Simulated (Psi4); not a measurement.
# C2H4O (oxirane) at M06-2X/def2-SVPD

Aim: the vertical ionisation energy of C2H4O (oxirane) at M06-2X/def2-SVPD, from 2 runs. 

Program for the calculation: Psi4 1.11.

1 further run of the same task is left out (set aside as unsound or not needed).

**Experimental background.**

From NIST CCCBDB, for the gas: dipole moment 1.89 D.

The runs below are set against these values where they give the same quantity.

## Step 1: The structure to begin with

C2H4O: 7 atoms, total charge 0, spin state singlet. SMILES: `C1CO1`. Geometry: relaxed at PBE0-D4/def2-TZVP.

Bond lengths: C1–C2 1.458 Å, C1–O3 1.416 Å, C2–O3 1.416 Å, C1–H4 1.087 Å, C1–H5 1.087 Å, C2–H6 1.087 Å, C2–H7 1.087 Å. Some angles: C1–C2–O3 59.0°, C2–C1–O3 59.0°, C1–O3–C2 62.0°, C1–C2–H6 119.5°, C1–C2–H7 119.5°, O3–C2–H6 115.3°, O3–C2–H7 115.3°, C2–C1–H4 119.5°, C2–C1–H5 119.5°, O3–C1–H4 115.3°.

## Step 2: The energy at M06-2X/def2-SVPD

The input, run.py:

```python
import numpy as np
from ase.calculators.psi4 import Psi4
from ase import Atoms

atoms = Atoms(['C', 'C', 'O', 'H', 'H', 'H', 'H'], positions=[
    [-0.604500, -0.272900, -0.303700],
    [0.650000, 0.164200, 0.297000],
    [-0.339900, 1.100600, -0.086300],
    [-0.619200, -0.584700, -1.344900],
    [-1.378400, -0.703100, 0.326900],
    [0.797000, 0.054800, 1.368500],
    [1.556200, 0.173200, -0.303300],
])
calc = Psi4(atoms=atoms, method='m06-2x', basis='def2-SVPD', memory='1600MB', num_threads=1, charge=0, multiplicity=1, label='c2h4o')
calc.psi4.set_options({'puream': True, 'e_convergence': 1e-09, 'd_convergence': 1e-08, 'scf_type': 'pk', 'dft_radial_points': 99, 'dft_spherical_points': 590})
atoms.calc = calc

print(f'energy: {atoms.get_potential_energy():.6f} eV')
```

Started as:

```
$ python run.py
```

c2h4o.dat:

```text
[...]
  Running in c1 symmetry.
[...]
  Nuclear repulsion =   75.707398097894185
[...]
  Multiplicity = 1
[...]
  Nalpha       = 12
  Nbeta        = 12
[...]
    Number of basis functions: 95
[...]
   @RKS iter   1:  -153.51754276638511   -1.76938e-01   4.52913e-03 DIIS/ADIIS
[...]
   @RKS iter  10:  -153.61178543031781   -4.43379e-12   2.76204e-09 DIIS
[...]
    Orbital Energies [Eh]
    ---------------------
    Doubly Occupied:
       1A    -19.656313     2A    -10.608712     3A    -10.608256
       4A     -1.196315     5A     -0.763904     6A     -0.720423
       7A     -0.600654     8A     -0.563577     9A     -0.474976
      10A     -0.451402    11A     -0.383714    12A     -0.355599
[...]
  @RKS Final Energy:  -153.61178543031781
   => Energetics <=
    Nuclear Repulsion Energy =             75.7073980978941847
    One-Electron Energy =                -357.6219537581270060
    Two-Electron Energy =                 138.3428835594067152
    DFT Exchange-Correlation Energy =     -10.0401133294916693
    Empirical Dispersion Energy =           0.0000000000000000
    VV10 Nonlocal Energy =                  0.0000000000000000
    Total Energy =                       -153.6117854303178092
[...]
 Multipole Moments:
 ------------------------------------------------------------------------------------
     Multipole            Electronic (a.u.)      Nuclear  (a.u.)        Total (a.u.)
 ------------------------------------------------------------------------------------
 L = 1.  Multiply by 2.5417464519 to convert [e a0] to [Debye]
 Dipole X            :         -0.4857305            0.7182576            0.2325272
 Dipole Y            :          1.5466656           -2.2872290           -0.7405634
 Dipole Z            :         -0.1111754            0.1643550            0.0531796
 Magnitude           :                                                    0.7780303
[...]
```

On the terminal:

```text
Memory set to   1.490 GiB by Python driver.
  Threads set to 1 by Python driver.

  Memory set to   1.490 GiB by Python driver.
  Threads set to 1 by Python driver.
energy: -4179.989591 eV
```

It took 22 s on 1 thread of Intel Xeon 6975P-C (Granite Rapids), shared host; peak memory 0.83 GiB.

## Step 3: The doublet cation, same level

The input, input.in:

```
memory 1.6 GB

molecule mol {
  1 2
  C     -0.604500    -0.272900    -0.303700
  C      0.650000     0.164200     0.297000
  O     -0.339900     1.100600    -0.086300
  H     -0.619200    -0.584700    -1.344900
  H     -1.378400    -0.703100     0.326900
  H      0.797000     0.054800     1.368500
  H      1.556200     0.173200    -0.303300
  symmetry c1
  no_reorient
  no_com
}

set basis def2-SVPD
set reference uks
set puream true
set e_convergence 1e-09
set d_convergence 1e-08
set scf_type pk
set dft_radial_points 99
set dft_spherical_points 590
set maxiter 200

energy_value, wavefunction = energy('m06-2x', return_wfn=True)
oeprop(wavefunction, 'WIBERG_LOWDIN_INDICES', 'MAYER_INDICES', 'LOWDIN_CHARGES', title='M06-2X')
print_variables()
```

Started as:

```
$ psi4 input.in input.out -n 1
```

input.out:

```text
[...]
  Running in c1 symmetry.
[...]
  Nuclear repulsion =   75.707398097894199
[...]
  Multiplicity = 2
[...]
  Nalpha       = 12
  Nbeta        = 11
[...]
    Number of basis functions: 95
[...]
   @UKS iter   1:  -153.17226695748923    1.68338e-01   2.98921e-03 ADIIS/DIIS
[...]
   @UKS iter  12:  -153.21456055250627   -9.03810e-12   7.02352e-09 DIIS
[...]
   @S^2 Observed:                7.544948500E-01
[...]
    Orbital Energies [Eh]
    ---------------------
    Alpha Occupied:
       1A    -20.095935     2A    -10.896619     3A    -10.896149
       4A     -1.588091     5A     -1.089040     6A     -1.027758
       7A     -0.947223     8A     -0.889475     9A     -0.822631
      10A     -0.743744    11A     -0.728758    12A     -0.692821
    Alpha Virtual:
      13A     -0.152504    14A     -0.143542    15A     -0.143465
      16A     -0.113737    17A     -0.108722    18A     -0.067409
      19A     -0.028357    20A     -0.026695    21A     -0.024409
      22A     -0.022035    23A      0.011659    24A      0.013956
      25A      0.027451    26A      0.063758    27A      0.076095
[...]
  @UKS Final Energy:  -153.21456055250627
   => Energetics <=
    Nuclear Repulsion Energy =             75.7073980978941989
    One-Electron Energy =                -349.9198015795254832
    Two-Electron Energy =                 130.8502053719302864
    DFT Exchange-Correlation Energy =      -9.8523624428052763
    Empirical Dispersion Energy =           0.0000000000000000
    VV10 Nonlocal Energy =                  0.0000000000000000
    Total Energy =                       -153.2145605525062706
[...]
 Multipole Moments:
 ------------------------------------------------------------------------------------
     Multipole            Electronic (a.u.)      Nuclear  (a.u.)        Total (a.u.)
 ------------------------------------------------------------------------------------
 L = 1.  Multiply by 2.5417464519 to convert [e a0] to [Debye]
 Dipole X            :          3.9796978           -3.9506614            0.0290364
 Dipole Y            :        -13.4615180           13.4034495           -0.0580685
 Dipole Z            :          1.2819856           -1.2914388           -0.0094532
 Magnitude           :                                                    0.0656081
[...]
```

Wall time 38 s (1 thread of Intel Xeon 6975P-C (Granite Rapids), shared host); peak memory 0.81 GiB.

## Step 4: Outcome

Level: M06-2X/def2-SVPD.

| quantity | value |
| --- | --- |
| singlet C2H4O: total energy | -153.61179 Eh |
| singlet C2H4O: dipole moment | 1.98 D |
| singlet C2H4O: HOMO energy | -9.68 eV |
| singlet C2H4O: LUMO energy | 1.16 eV |
| singlet C2H4O: HOMO–LUMO gap | 10.84 eV |
| doublet cation: total energy | -153.21456 Eh |
| doublet cation: HOMO energy (highest over α and β) | -18.63 eV |
| doublet cation: LUMO energy (lowest over α and β) | -11.98 eV |
| doublet cation: ⟨S²⟩ | 0.754 |
| vertical ionisation energy (to the doublet cation) | 10.809 eV |

In words: The vertical ionisation energy comes to 10.81 eV (249 kcal/mol). The negative HOMO energy of the first species, 9.68 eV, lies 1.13 eV below that difference. At M06-2X/def2-SVPD: The measured dipole moment is 1.89 D (NIST CCCBDB); the computed value is 0.09 D (5 %) too high.
